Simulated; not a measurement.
Zinc-blende CuBr was calculated with PBE (PAW).

Settings: plane-wave cutoff 520 eV, 10×10×10 k mesh, Fermi–Dirac smearing 0.01 eV, no spin polarisation, scalar-relativistic PAW data made under PBE.

Pressure at four volumes; x = ln(V/23.430 Å³). One pressure is withheld.

```csv
V (Å³/atom),x,P (GPa)
22.024,-0.0619,3.11
23.430,0.0000,-0.01
24.368,0.0393,-1.53
24.836,0.0583,?
```

Q: Pass a parabola P(x) through the three rows shown, estimate the bulk modulus and its pressure derivative near zero pressure, and predict the withheld pressure.

A: Slopes between the rows: (-0.01 − (3.11))/(0.0000 − (-0.0619)) = -50.40 and (-1.53 − (-0.01))/(0.0393 − (0.0000)) = -38.68 GPa. Their difference over the span 0.1012 is c = 11.72/0.1012 = 115.8 GPa, so P(x) = 3.11 + (-50.40)(x − (-0.0619)) + 115.8 (x − (-0.0619))(x − (0.0000)). At the middle row B = −dP/dx = −[-50.40 + 115.8 × 0.0619] = 43.2 GPa, and B′ = dB/dP = 2c/B = 5.4. At x = 0.0583 the parabola gives -2.14 GPa; the run gives -2.16 GPa. The Birch–Murnaghan fit to the energies at all volumes has B0 = 43.0 GPa and B′ = 5.2.

Measured, for comparison: bulk modulus 36.6 GPa (temperature not stated, not corrected to a static lattice; as tabulated in Gopakumar et al. (2017), arXiv:1612.07068). Computed less measured: bulk modulus +17 %.
